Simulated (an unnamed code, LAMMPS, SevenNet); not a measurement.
Ladder of methods for the vacancy formation energy of fcc Pt

Reference value: 1.35 ± 0.09 eV (measured, not corrected to a static lattice, monovacancy, our sources range from 1.35 to 1.60; as tabulated in Mehl and Papaconstantopoulos (1996), arXiv:mtrl-th/9602003).

What do Lennard-Jones jacobson2022, MEAM library.meam-Pt, SevenNet-0, PBE, r²SCAN give, and how far is each from the reference?


```json
[
 {"level (code)": "Lennard-Jones jacobson2022 (LAMMPS)", "value (eV)": "5.76", "difference (eV)": "+4.41"},
 {"level (code)": "MEAM library.meam-Pt (LAMMPS)", "value (eV)": "1.11", "difference (eV)": "-0.24"},
 {"level (code)": "SevenNet-0", "value (eV)": "0.75", "difference (eV)": "-0.60"},
 {"level (code)": "PBE (unnamed code)", "value (eV)": "0.65", "difference (eV)": "-0.70"},
 {"level (code)": "r²SCAN (unnamed code)", "value (eV)": "0.56", "difference (eV)": "-0.79"}
]
```

Leaving aside Lennard-Jones jacobson2022 (a pair potential fitted to the lattice constant and cohesive energy, not to the vacancy) and MEAM library.meam-Pt (such potentials are often fitted to it): Of the ranked levels SevenNet-0 (-0.60 eV) comes nearest. Among them r²SCAN (-0.79 eV) misses by most.

Density-functional levels without +SOC have no spin–orbit coupling. Sites in the supercell: Lennard-Jones jacobson2022 256, MEAM library.meam-Pt 256, SevenNet-0 108, PBE 256, r²SCAN 256. Each level is taken at its own relaxed cell. The unnamed code's density-functional and Hartree–Fock values are scalar-relativistic unless marked +SOC, with PAW data made under PBE.

Empirical potentials (Lennard-Jones jacobson2022, MEAM library.meam-Pt) are fitted to chosen data: where that held the value shown, agreement is built in, and what lay outside the fit can be far off. Machine-learned potentials (SevenNet-0) are trained on DFT data: a solid inside that data is no test of them.

Differences are worked out from the printed values.

The unnamed code is an electronic-structure program.
